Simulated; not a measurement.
A run. Input:

Input:
```yaml
crystal:
  lattice:
    - [0.0, 2.8377397261, 2.8377397261]
    - [2.8377397261, 0.0, 2.8377397261]
    - [2.8377397261, 2.8377397261, 0.0]
  atoms:
    - { symbol: Ge, position: [0.0, 0.0, 0.0] }
    - { symbol: Ge, position: [0.25, 0.25, 0.25] }
kpoints:
  mp_grid: { grid: [12, 12, 12] }
hamiltonian:
  xc: pbesol
  pseudopotentials: { paw: { folder: ./paw }, kind: paw }
scf:
  occupations: { method: fermi_dirac, width: 0.1 }
phonons:
  method: dfpt
  response_accuracy: low
  eigenvectors: true
  rigid_motions: translations
```

Output (shortened):

```
Pseudopotential: Ge, paw, valence charge 14
Functional definition: PBEsol
Crystal: 2 atoms, lattice volume = 45.703 Å³
Basis set: ecut = 420 eV, 893 PW (Γ), exchange–correlation on 64×64×64 points (8 copies of the dense FFT grid, shifted against one another)
Bands: 18, of which v1, the nominal top of the filled ones, is band 14 counted from 1 (13 counted from 0)
Symmetry: 48 space group operations
k-points: 163 of 1728 (irreducible under 8 space group operations, time reversal used)
SCF iter   1: F=—  HF=-8507.076999 eV  |F-HF|=—  |Δ(HF+E_count)|=         —  Δρ=3.49e-2  dr2=4.43e-1  ethr=3.10e-3  ⟨swp⟩=5.6  Hψ=13848  notcnv=0
preconditioner: auto → Kerker (q_TF=auto, 2.514 Å⁻¹)
SCF iter   2: F=—  HF=-8507.050344 eV  |F-HF|=—  |Δ(HF+E_count)|=   2.67e-2  Δρ=2.27e-2  dr2=2.20e-1  ethr=1.58e-3  ⟨swp⟩=1.8  Hψ=4441  notcnv=0
SCF iter   3: F=—  HF=-8507.006771 eV  |F-HF|=—  |Δ(HF+E_count)|=   4.36e-2  Δρ=3.75e-3  dr2=1.19e-2  ethr=7.86e-4  ⟨swp⟩=2.0  Hψ=3602  notcnv=0
SCF iter   4: F=—  HF=-8507.006583 eV  |F-HF|=—  |Δ(HF+E_count)|=   1.87e-4  Δρ=2.52e-3  dr2=4.13e-3  ethr=4.26e-5  ⟨swp⟩=2.0  Hψ=5087  notcnv=0
SCF iter   5: F=—  HF=-8507.007337 eV  |F-HF|=—  |Δ(HF+E_count)|=   7.53e-4  Δρ=5.99e-4  dr2=1.47e-4  ethr=1.48e-5  ⟨swp⟩=2.0  Hψ=5219  notcnv=0
SCF iter   6: F=—  HF=-8507.007457 eV  |F-HF|=—  |Δ(HF+E_count)|=   1.21e-4  Δρ=1.18e-4  dr2=4.07e-6  ethr=5.24e-7  ⟨swp⟩=2.0  Hψ=5248  notcnv=0
SCF iter   7: F=—  HF=-8507.007472 eV  |F-HF|=—  |Δ(HF+E_count)|=   1.48e-5  Δρ=2.66e-5  dr2=2.07e-7  ethr=1.46e-8  ⟨swp⟩=2.0  Hψ=5249  notcnv=0
SCF iter   8: F=—  HF=-8507.007471 eV  |F-HF|=—  |Δ(HF+E_count)|=   6.27e-7  Δρ=3.52e-6  dr2=3.90e-9  ethr=7.40e-10  ⟨swp⟩=2.0  Hψ=5249  notcnv=0
SCF iter  10: F=-8507.007471 eV  HF=-8507.007471 eV  |F-HF|=1.09e-11  |Δ(HF+E_count)|=   1.09e-9  Δρ=1.19e-7  dr2=4.76e-12  ethr=1.00e-12  ⟨swp⟩=3.9  Hψ=13655  notcnv=0
SCF 1 converged in 10 iterations: F = -8507.007471 eV  dr2 = 4.76e-12
DFPT response loops at Γ: preconditioner auto → Kerker (q_TF=auto, 2.514 Å⁻¹) (partly filled bands, converged f_vac=0.063) …
SCF converged after 10 iterations
Free energy (F): -8507.007471 eV
Harris-Foulkes:  -8507.007471 eV  (|F-HF|=1.09e-11)
Internal energy: -8507.004546 eV  (E = F + TS)
E sigma→0 (E₀):  -8507.006009 eV
Entropy (-TS):   -0.002925 eV (-1.463 meV/atom)
Fermi energy:    8.321706 eV
--- Per-component energies (eV) ---
  E_band       = -306.712736
  E_kinetic    = 185.604564
  E_local      = -4517.469498  (includes V_loc(G=0)·N_el)
  E_nonlocal   = 438.686605
  E_hartree    = 2149.940812
  E_xc         = -142.150303
  E_vxc        = -130.269304  (∫ρ·V_xc dr)
  E_paw        = -3944.679057  (= ΣΔE_a)
  E_vpaw       = -583.146831  (= ΣTr[D̂ρ^β])
  E_aug_tail   = 0.000050  (compensation charges beyond the density's cutoff)
  E_ewald      = -2678.773594
  E_core_change = 1.835876  (= ΣΔE_core)
  E_smearing   = -0.002925  (= −TS)
  E_closure    = 0.000000  (closes the sum)
  Σ components = -8507.007471   (vs F -8507.007471, Δ=0.00e0)
  [band-id]    e_kinetic+e_local+e_nonlocal+2·e_hartree+e_vxc+e_vpaw+e_augmentation_tail = -306.712790   (vs E_band -306.712736, Δ=-5.45e-5)
--- Band table (eV; the first three rows and the last of 163) ---
  k-point 0: bands = ["-16.5297", "-16.5297", "-16.5297", "-16.4947", "-16.4947", "-16.2880", "-16.2880", "-16.2880", "-16.2761", "-16.2761", "-4.4358", "8.1847", "8.2853", "8.2853", "8.2853", "10.8081", "10.8081", "10.8081"]
  k-point 1: bands = ["-16.5339", "-16.5339", "-16.5286", "-16.4890", "-16.4890", "-16.2950", "-16.2950", "-16.2893", "-16.2700", "-16.2700", "-4.3516", "6.7081", "8.1194", "8.1194", "9.1704", "11.0293", "11.0293", "11.1811"]
  k-point 2: bands = ["-16.5413", "-16.5413", "-16.5255", "-16.4777", "-16.4777", "-16.3053", "-16.3053", "-16.2929", "-16.2618", "-16.2618", "-4.1019", "5.0946", "7.7671", "7.7671", "9.1588", "11.4938", "11.4938", "12.3534"]
  k-point 162: bands = ["-16.5763", "-16.5763", "-16.4377", "-16.4377", "-16.3903", "-16.3903", "-16.3588", "-16.3588", "-16.2232", "-16.2232", "-0.4820", "-0.4820", "4.3937", "4.3937", "12.5298", "12.5298", "12.9127", "12.9127"]
--- Phonons (Γ-DFPT): 1 representative perturbation + reference, on 163 of 1728 k-points (Σ response iterations 3) ---
  ASR residual: 1.473e-5 → 0.000e0 eV/Å²; symmetrization residual: 9.130e-13 eV/Å²
  ASR residual per site (eV/Å²): 1.47e-5 1.47e-5
  Γ frequencies (cm⁻¹): 0.00 0.00 0.00 282.10 282.10 282.10
  non-analytic LO–TO correction: not included (Born effective charges unavailable; polar crystals: no LO–TO splitting at Γ)
```

Cost: about 19 core-seconds (a rough figure) on shared cores.

Space group Fd-3m (diamond). The PBEsol relaxation kept the symmetry of its start; of distortions, only those at the zone centre were tested. The measured gap is 0.79 eV (static lattice; measured zero-point renormalisation of 52 meV added back; as given in Anna Miglio, Véronique Brousseau-Couture, Emile Godbout et al., npj Computational Materials (2020), arXiv:2011.12765), which this level misses. As this level gives no gap, phonon frequencies hold no LO–TO term and depend on the k-mesh and smearing (Fermi–Dirac, 0.1 eV here). Spin–orbit coupling is left out wherever it is not named.

Potentials: the earlier of the program's two PAW sets. The files were generated under PBE; for other functionals the program regenerates the frozen cores, and for LDA and PBEsol the local potential too.

The program is a plane-wave DFT code.
